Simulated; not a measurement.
GaNi: computed property card

GaNi:
```cif
data_GaNi
_chemical_formula_sum 'Ga1 Ni1'
_space_group_name_H-M_alt 'Pm-3m'
_space_group_IT_number 221
_space_group_name_Hall '-P 4 2 3'
_cell_length_a 2.84091
_cell_length_b 2.84091
_cell_length_c 2.84091
_cell_angle_alpha 90.000
_cell_angle_beta 90.000
_cell_angle_gamma 90.000
loop_
_atom_site_label
_atom_site_type_symbol
_atom_site_symmetry_multiplicity
_atom_site_Wyckoff_symbol
_atom_site_fract_x
_atom_site_fract_y
_atom_site_fract_z
_atom_site_occupancy
Ga1 Ga 1 a 0.00000 0.00000 0.00000 1
Ni1 Ni 1 b 0.50000 0.50000 0.50000 1
```

Space group Pm-3m (No. 221), CsCl type; conventional cell a = b = c = 2.8409 Å, α = β = γ = 90.00°.

Method: LDA in a plane-wave PAW code. Geometry: relaxed at this level of theory. Other levels are named where they apply.

Cell and energy:

| Quantity | Value |
|---|---|
| Volume per atom | 11.46 Å³ |
| Density | 9.30 g/cm³ |
| Formation energy from the elements (no fitted shifts) | -0.43 eV/atom |

Electronic structure:

| Property | Result |
|---|---|
| Electronic character | metallic (no gap) |
| Density of states at the Fermi level | 0.41 states/eV per atom (mean over ±0.08 eV) |

Mechanics:

| Item | Value |
|---|---|
| Bulk modulus (Birch–Murnaghan fit) | 192 GPa |
| Pressure derivative B′ | 4.8 |
| Elastic constants (relaxed ions, GPa) | C11 = 217, C12 = 181, C44 = 101 |
| Mechanical stability | stable (all eigenvalues of C positive) |
| Hill bulk and shear moduli | 193 and 51.3 GPa |
| Young's modulus | 141 GPa |
| Poisson's ratio | 0.38 |
| Debye temperature from the elastic constants | 350 K |

Phonons:

| Item | Value |
|---|---|
| Highest zone-centre frequency | 219 cm⁻¹ |
| Zone-centre stability | no imaginary mode at Γ |

Measured values beside these (the calculation is for a static lattice, so differences also hold thermal and zero-point effects unless the basis says static lattice):

| quantity | measured | LDA | basis and source |
|---|---|---|---|
| ΔH_f (eV/atom) | -0.47 | -0.43 | room temperature; 298 K; as given in Amanda Wang, Ryan Kingsbury, Matthew McDermott et al., Scientific Reports (2021), doi:10.1038/s41598-021-94550-5 |

The workflow started from a Materials Project entry (that database holds measured and hypothetical structures alike); the Crystallography Open Database files this formula in space group No. 221, but the cells were not matched. Its standing as an ambient phase is unchecked. The LDA relaxation kept the symmetry of its start. The run is not spin-polarised. As this level gives no gap, shear constants depend on the k-mesh and smearing (Fermi–Dirac, 0.1 eV here). As this level gives no gap, phonon frequencies hold no LO–TO term and depend on the k-mesh and smearing (Fermi–Dirac, 0.1 eV here). The references are the lowest solids computed at this level, not always the standard phases. Scalar-relativistic: spin–orbit coupling is off unless named, which matters more the heavier the elements.

Potentials: the later of the program's two PAW sets.
